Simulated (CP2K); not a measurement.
# revPBE-D3(BJ)/TZV2P-MOLOPT-PBE-GTH (core potential) run of CO (carbon monoxide)

Aim: the energy change on altering one bond length of CO (carbon monoxide) at revPBE-D3(BJ)/TZV2P-MOLOPT-PBE-GTH (core potential), from 2 runs. 

Program for the calculation: CP2K 2026.2.

3 further runs of the same task are left out: 1 that didn't finish, 2 set aside as unsound or not needed.

**What was measured.**

From NIST CCCBDB, for the gas: dipole moment 0.11 D.

How close the calculation comes is told below.

**1. The structure to begin with**

The species is CO (2 atoms), meant as a singlet with charge 0. As SMILES, `[C-]#[O+]`. The coordinates come from a PBE0-D4/def2-TZVP relaxation.

Bond lengths: C1–O2 1.123 Å.

**2. A single-point energy at revPBE-D3(BJ)/TZV2P-MOLOPT-PBE-GTH (core potential)**

The input, molecule.inp:

```
&GLOBAL
    PROJECT_NAME molecule
    RUN_TYPE ENERGY
    PRINT_LEVEL MEDIUM
&END GLOBAL
&FORCE_EVAL
    METHOD Quickstep
    &DFT
        BASIS_SET_FILE_NAME BASIS_MOLOPT_UZH
        POTENTIAL_FILE_NAME POTENTIAL_UZH
        &QS
            METHOD GPW
            EPS_DEFAULT 1.0E-10
        &END QS
        &MGRID
            CUTOFF 400
            REL_CUTOFF 50
            NGRIDS 4
        &END MGRID
        &POISSON
            PERIODIC NONE
            POISSON_SOLVER MULTIPOLE
        &END POISSON
        &SCF
            SCF_GUESS ATOMIC
            EPS_SCF 1.0E-06
            MAX_SCF 150
            ADDED_MOS 10
            &DIAGONALIZATION
                ALGORITHM STANDARD
            &END DIAGONALIZATION
            &MIXING
                METHOD PULAY_MIXING
                ALPHA 0.2
                NBUFFER 4
            &END MIXING
        &END SCF
        &XC
            &XC_FUNCTIONAL
                &PBE
                    PARAMETRIZATION REVPBE
                &END PBE
            &END XC_FUNCTIONAL
            &VDW_POTENTIAL
                POTENTIAL_TYPE PAIR_POTENTIAL
                &PAIR_POTENTIAL
                    TYPE DFTD3(BJ)
                    PARAMETER_FILE_NAME dftd3.dat
                    REFERENCE_FUNCTIONAL revPBE
                    R_CUTOFF 15
                &END PAIR_POTENTIAL
            &END VDW_POTENTIAL
        &END XC
        &PRINT
            &MOMENTS
                PERIODIC F
                REFERENCE COM
                MAX_MOMENT 1
            &END MOMENTS
            &MO ON
                ENERGIES T
                OCCUPATION_NUMBERS T
                NDIGITS 6
                &EACH
                    QS_SCF 0
                &END EACH
                ADD_LAST NUMERIC
            &END MO
            &HIRSHFELD OFF
            &END HIRSHFELD
        &END PRINT
    &END DFT
    &SUBSYS
        &CELL
            ABC 8 7.3 7.5
            PERIODIC NONE
        &END CELL
        &COORD
            C      0.479900    -0.155100     0.247200
            O     -0.479900     0.155100    -0.247200
        &END COORD
        &TOPOLOGY
            &CENTER_COORDINATES
            &END CENTER_COORDINATES
        &END TOPOLOGY
        &KIND C
            BASIS_SET TZV2P-MOLOPT-PBE-GTH-q4
            POTENTIAL GTH-PBE-q4
        &END KIND
        &KIND O
            BASIS_SET TZV2P-MOLOPT-PBE-GTH-q6
            POTENTIAL GTH-PBE-q6
        &END KIND
    &END SUBSYS
&END FORCE_EVAL
```

Run with:

```sh
$ OMP_NUM_THREADS=1 cp2k.psmp molecule.inp > molecule.out
```

Log:

```text
CP2K| version string:                                       CP2K version 2026.2
 CP2K| Input file name                                              molecule.inp

 GLOBAL| Basis set file name                                    BASIS_MOLOPT_UZH
 GLOBAL| Potential file name                                       POTENTIAL_UZH
 GLOBAL| Coordinate file name                                      __STD_INPUT__
 GLOBAL| Method name                                                        CP2K
 GLOBAL| Project name                                                   molecule
 GLOBAL| Run type                                                         ENERGY
 GLOBAL| FFT library                                                       FFTW3
 GLOBAL| Diagonalization library                                       ScaLAPACK
 GLOBAL| Global print level                                               MEDIUM
 GLOBAL| Total number of message passing processes                             1
 GLOBAL| Number of threads for this process                                    1
 GLOBAL| CPU model name                                                  UNKNOWN

 CELL| Volume [angstrom^3]:                                           438.000000
 CELL| Vector a [angstrom]:       8.000     0.000     0.000   |a| =     8.000000
 CELL| Vector b [angstrom]:       0.000     7.300     0.000   |b| =     7.300000
 CELL| Vector c [angstrom]:       0.000     0.000     7.500   |c| =     7.500000
 CELL| Angle (b,c), alpha [degree]:                                    90.000000
 CELL| Angle (a,c), beta  [degree]:                                    90.000000
 CELL| Angle (a,b), gamma [degree]:                                    90.000000
 CELL| Numerically orthorhombic:                                             YES
 CELL| Periodicity                                                          NONE

 GENERATE|  Preliminary Number of Bonds generated:                             0
 GENERATE|  Achieved consistency in connectivity generation.

 PW_GRID| Information for grid number                                          1
 PW_GRID| Cutoff [a.u.]                                                     49.7
 PW_GRID| spherical cutoff:                                                   NO
 PW_GRID|   Bounds   1              0      49                Points:          50
 PW_GRID|   Bounds   2              0      49                Points:          50
 PW_GRID|   Bounds   3              0      49                Points:          50
 PW_GRID| Volume element (a.u.^3)  0.2365E-01     Volume (a.u.^3)      2955.7705
 PW_GRID| Grid span                                                    HALFSPACE

 DFT| Spin restricted Kohn-Sham (RKS) calculation                            RKS
 DFT| Multiplicity                                                             1
 DFT| Number of spin states                                                    1
 DFT| Charge                                                                   0
 DFT| Self-interaction correction (SIC)                                       NO
 DFT| Cutoffs: density                                              1.000000E-10
 DFT|          gradient                                             1.000000E-10
 DFT|          tau                                                  1.000000E-10
 DFT|          cutoff_smoothing_range                               0.000000E+00
 DFT| XC density smoothing                                                  NONE
 DFT| XC derivatives                                                          PW

 FUNCTIONAL| PBE:

 vdW POTENTIAL|                                                   Pair Potential
 vdW POTENTIAL|          DFT-D3 (Version 3.1)
 vdW POTENTIAL|          Potential Form: S. Grimme et al, JCP 132: 154104 (2010)
 vdW POTENTIAL|          BJ Damping: S. Grimme et al, JCC 32: 1456 (2011)
 vdW POTENTIAL|          Cutoff Radius [Bohr]:                             28.35
 vdW POTENTIAL|          s6 Scaling Factor:                               1.0000
 vdW POTENTIAL|          a1 Damping Factor:                               0.5238
 vdW POTENTIAL|          s8 Scaling Factor:                               2.3550
 vdW POTENTIAL|          a2 Damping Factor:                               3.5016
 vdW POTENTIAL|          Cutoff for CN calculation:                   0.1000E-05

 QS| Method:                                                                 GPW
 QS| Density plane wave grid type                        NON-SPHERICAL FULLSPACE
 QS| Number of grid levels:                                                    4
 QS| Density cutoff [a.u.]:                                                200.0
 QS| Multi grid cutoff [a.u.]: 1) grid level                               200.0
 QS|                           2) grid level                                66.7
 QS|                           3) grid level                                22.2
 QS|                           4) grid level                                 7.4
 QS| Grid level progression factor:                                          3.0
 QS| Relative density cutoff [a.u.]:                                        25.0
 QS| Interaction thresholds: eps_pgf_orb:                                1.0E-05
 QS|                         eps_filter_matrix:                          0.0E+00
 QS|                         eps_core_charge:                            1.0E-12
 QS|                         eps_rho_gspace:                             1.0E-10
 QS|                         eps_rho_rspace:                             1.0E-10
 QS|                         eps_gvg_rspace:                             1.0E-05
 QS|                         eps_ppl:                                    1.0E-02
[... 143 lines left out ...]
                  Iteration          Convergence                     Energy [au]
[... 7 lines left out ...]
 Energy components [Hartree]           Total Energy ::           -5.282044589276
                                        Band Energy ::           -1.313808155897
                                     Kinetic Energy ::            3.394620915655
                                   Potential Energy ::           -8.676665504931
[... 1 line left out ...]
                                        Core Energy ::           -8.294411848339
                                          XC Energy ::           -1.378447971455
                                     Coulomb Energy ::            4.390815230518
                       Total Pseudopotential Energy ::          -11.723548360395
                       Local Pseudopotential Energy ::          -12.387857835263
                    Nonlocal Pseudopotential Energy ::            0.664309474867
[... 21 lines left out ...]
                  Iteration          Convergence                     Energy [au]
[... 8 lines left out ...]
 Energy components [Hartree]           Total Energy ::          -15.655143728266
                                        Band Energy ::           -3.002138986161
                                     Kinetic Energy ::           11.764067744793
                                   Potential Energy ::          -27.419211473059
[... 1 line left out ...]
                                        Core Energy ::          -26.135412074763
                                          XC Energy ::           -3.153998435018
                                     Coulomb Energy ::           13.634266781516
                       Total Pseudopotential Energy ::          -37.934831757086
                       Local Pseudopotential Energy ::          -39.243587898829
                    Nonlocal Pseudopotential Energy ::            1.308756141743
[... 22 lines left out ...]
  Step     Update method      Time    Convergence         Total energy    Change
  ------------------------------------------------------------------------------
  Decoupling Energy:                                               0.0000057103
     1 NoMix/Diag. 0.20E+00    0.4     0.46614474       -21.4744804109 -2.15E+01
  Decoupling Energy:                                               0.0000076856
     2 Pulay/Diag. 0.20E+00    0.5     0.06036476       -20.2588939903  1.22E+00
  Decoupling Energy:                                               0.0000011121
     3 Pulay/Diag. 0.20E+00    0.5     0.14414483       -21.2141593817 -9.55E-01
  Decoupling Energy:                                               0.0000000974
     4 Pulay/Diag. 0.20E+00    0.5     0.08015973       -21.4576862929 -2.44E-01
  Decoupling Energy:                                               0.0000000005
     5 Pulay/Diag. 0.20E+00    0.5     0.00249199       -21.6934973039 -2.36E-01
  Decoupling Energy:                                               0.0000000060
     6 Pulay/Diag. 0.20E+00    0.5     0.00077762       -21.7063694242 -1.29E-02
  Decoupling Energy:                                               0.0000000222
     7 Pulay/Diag. 0.20E+00    0.5     0.00035677       -21.7070246860 -6.55E-04
  Decoupling Energy:                                               0.0000000274
     8 Pulay/Diag. 0.20E+00    0.5     0.00018114       -21.7083696419 -1.34E-03
  Decoupling Energy:                                               0.0000000321
     9 Pulay/Diag. 0.20E+00    0.5     0.00007622       -21.7080780895  2.92E-04
  Decoupling Energy:                                               0.0000000328
    10 Pulay/Diag. 0.20E+00    0.5     0.00002634       -21.7084023859 -3.24E-04
  Decoupling Energy:                                               0.0000000334
    11 Pulay/Diag. 0.20E+00    0.4     0.00001644       -21.7083470010  5.54E-05
  Decoupling Energy:                                               0.0000000335
    12 Pulay/Diag. 0.20E+00    0.4     0.00000408       -21.7083566668 -9.67E-06
  Decoupling Energy:                                               0.0000000335
    13 Pulay/Diag. 0.20E+00    0.4     0.00000163       -21.7083588365 -2.17E-06
  Decoupling Energy:                                               0.0000000335
    14 Pulay/Diag. 0.20E+00    0.4     0.00000069       -21.7083541229  4.71E-06

  *** SCF run converged in    14 steps ***

  Electronic density on regular grids:         -9.9999999992        0.0000000008
  Core density on regular grids:                9.9999999996       -0.0000000004
  Total charge density on r-space grids:        0.0000000003
  Total charge density g-space grids:           0.0000000003

  Overlap energy of the core charge distribution:               0.00000419106886
  Self energy of the core charge distribution:                -54.87338435199727
  Core Hamiltonian energy:                                     15.75188897730400
  Hartree energy:                                              22.54007268594162
  Exchange-correlation energy:                                 -5.12580193639191
  Dispersion energy:                                           -0.00113368880898

  Total energy:                                               -21.70835412288369

 MO| EIGENVALUES AND OCCUPATION NUMBERS
 MO|
 MO|  Index      Eigenvalue [a.u.]        Eigenvalue [eV]             Occupation
 MO|      1              -1.083620             -29.486807               2.000000
 MO|      2              -0.516000             -14.041072               2.000000
 MO|      3              -0.433544             -11.797338               2.000000
[... 11 lines of this table left out ...]
 MO|     15               0.271626               7.391309               0.000000
 MO| Sum:                                                              10.000000
 MO| E(Fermi):           -0.326221 a.u.         -8.876911 eV
 MO| Band gap:            0.260786 a.u.          7.096346 eV

 !-----------------------------------------------------------------------------!
                     Mulliken Population Analysis

 #  Atom  Element  Kind  Atomic population                           Net charge
       1     C        1          3.576000                              0.424000
       2     O        2          6.424000                             -0.424000
 # Total charge                             10.000000                 -0.000000

 !-----------------------------------------------------------------------------!

 ELECTRIC/MAGNETIC MOMENTS
  Reference Point [Bohr]              7.42976288      6.93923798      7.01995119
  Charges
    Electronic=    -10.00000000    Core=    10.00000000    Total=    -0.00000000
  Dipoles are based on the traditional operator.
  Dipole moment [Debye]
    X= -0.2279550E+00 Y=  0.7427076E-01 Z= -0.1180666E+00  Total=      0.2672440

 ENERGY| Total FORCE_EVAL ( QS ) energy [hartree]            -21.708354122883691

 MEMORY| Estimated peak process memory [MiB]                                 598

 -------------------------------------------------------------------------------
 ----                             MULTIGRID INFO                            ----
 -------------------------------------------------------------------------------
 count for grid        1:          18294          cutoff [a.u.]          200.00
 count for grid        2:           8840          cutoff [a.u.]           66.67
 count for grid        3:           4619          cutoff [a.u.]           22.22
 count for grid        4:           1082          cutoff [a.u.]            7.41
 total gridlevel count  :          32835

 -------------------------------------------------------------------------------
 -                                                                             -
 -                                T I M I N G                                  -
 -                                                                             -
 -------------------------------------------------------------------------------
 SUBROUTINE                       CALLS  ASD         SELF TIME        TOTAL TIME
                                MAXIMUM       AVERAGE  MAXIMUM  AVERAGE  MAXIMUM
 CP2K                                 1  1.0    0.044    0.044    6.848    6.848
 qs_energies                          1  2.0    0.000    0.000    6.577    6.577
 scf_env_do_scf                       1  3.0    0.000    0.000    6.405    6.405
 scf_env_do_scf_inner_loop           14  4.0    0.001    0.001    6.405    6.405
 qs_ks_update_qs_env                 14  5.0    0.000    0.000    5.242    5.242
 rebuild_ks_matrix                   14  6.0    0.000    0.000    5.242    5.242
 qs_ks_build_kohn_sham_matrix        14  7.0    0.001    0.001    5.242    5.242
 qs_vxc_create                       14  8.0    0.000    0.000    4.219    4.219
 xc_vxc_pw_create                    14  9.0    0.055    0.055    4.219    4.219
 fft_wrap_pw1pw2                    257 10.1    0.004    0.004    3.268    3.268
 fft_wrap_pw1pw2_200                170 11.4    0.032    0.032    3.159    3.159
 xc_rho_set_and_dset_create          14 10.0    0.038    0.038    2.820    2.820
 xc_functional_eval                  14 11.0    0.000    0.000    2.041    2.041
 pbe_lda_eval                        14 12.0    2.041    2.041    2.041    2.041
 fft3d_s                            258 12.0    2.024    2.024    2.032    2.032
 -------------------------------------------------------------------------------

 -------------------------------------------------------------------------------
```

Wall time 7.2 s (1 thread of Arm Neoverse V2, shared host); peak memory 0.58 GiB.

(Part 1 of 2 ends here.)
